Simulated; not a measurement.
## Computed properties of BeTe

BeTe:
```
BeTe
1.0
    0.00000     2.82843     2.82843
    2.82843     0.00000     2.82843
    2.82843     2.82843     0.00000
Be Te
1 1
Direct
  0.00000   0.00000   0.00000
  0.25000   0.25000   0.25000
```

Space group F-43m (No. 216), zinc blende; conventional cell a = b = c = 5.657 Å, α = β = γ = 90.00°.

Method: r²SCAN in a plane-wave PAW code. Geometry: relaxed at this level of theory. Other levels are named where they apply.

Cell and energy:

Volume per atom: 22.63 Å³
Density: 5.01 g/cm³
Formation energy from the elements (no fitted shifts): -466 meV/atom

Electronic structure:

- Band gap = 2.38 eV (indirect)
- Valence-band maximum = at Γ
- Conduction-band minimum = at X (3 equivalent valleys)
- Smallest direct gap on the standard path = 4.04 eV
- Electron effective mass = 0.25, 0.25, 2.1 mₑ (principal values)
- Electron effective mass with spin–orbit coupling = 0.25, 0.25, 2.1 mₑ (principal values)
- Hole effective mass, band 1 of 3 at the edge = 0.35 along [100], 2.5 along [110], 0.82 along [111] (mₑ)
- Hole effective mass, band 2 of 3 at the edge = 0.35 along [100], 0.35 along [110], 0.82 along [111] (mₑ)
- Hole effective mass, band 3 of 3 at the edge = 0.21 along [100], 0.14 along [110], 0.12 along [111] (mₑ)
- Hole effective mass with spin–orbit coupling, band 1 of 2 at the edge = 0.32 along [100], 0.61 along [110], 0.76 along [111] (mₑ)
- Hole effective mass with spin–orbit coupling, band 2 of 2 at the edge = 0.22 along [100], 0.17 along [110], 0.16 along [111] (mₑ)
- HSE06 gap on the r²SCAN cell = 2.69 eV
- Gap with spin–orbit coupling = 2.09 eV

Mechanics:

- Bulk modulus (Birch–Murnaghan fit) = 59.2 GPa
- Pressure derivative B′ = 3.9
- Elastic constants (relaxed ions, GPa) = C11 = 101, C12 = 38.3, C44 = 52.3
- Mechanical stability = stable (all eigenvalues of C positive)
- Hill bulk and shear moduli = 59.3 and 42.7 GPa
- Young's modulus = 103 GPa
- Poisson's ratio = 0.21
- Debye temperature from the elastic constants = 340 K
- Piezoelectric stress constants (proper, relaxed ions, C/m²) = e14 = e25 = e36 = -0.25

Dielectric response:

- Electronic dielectric constant ε∞ (DFPT): 6.88
- Static dielectric constant ε0 (ions relaxed, cell fixed): 8.17
- Born charges (a third of the trace): Be +1.44, Te -1.44 e
- Largest static χ(2) component: 16 pm/V

Phonons:

* **Highest zone-centre frequency (without LO–TO term)**: 455 cm⁻¹
* **Zone-centre stability**: no imaginary mode at Γ

Charges:

- Bader charges = Be +1.55, Te -1.55 e

Measured values beside these (the calculation is for a static lattice, so differences also hold thermal and zero-point effects unless the basis says static lattice):

```tsv
quantity	measured	r²SCAN	basis and source
gap (eV)	2.80	2.38 (2.09 with spin–orbit coupling); HSE06 2.69	temperature not stated; as given in arXiv:1807.05623
a (Å)	5.626	5.657	temperature not stated; as given in Fabio Bernardini, Maria Peressi, Vincenzo Fiorentini, Physical review. B, Condensed matter (2000), arXiv:cond-mat/0007180
B₀ (GPa)	67.0	59.2	room temperature; as given in arXiv:2303.01780
```

The cell was relaxed with r²SCAN under the symmetry of its start. Signs of piezoelectric constants follow the polarity of the cell as given. The references are the lowest solids computed at this level, not always the standard phases. Scalar-relativistic: spin–orbit coupling is off unless named, which matters more the heavier the elements.

Potentials: the earlier of the program's two PAW sets. The files were generated under PBE; for other functionals the program regenerates the frozen cores, and for LDA and PBEsol the local potential too.
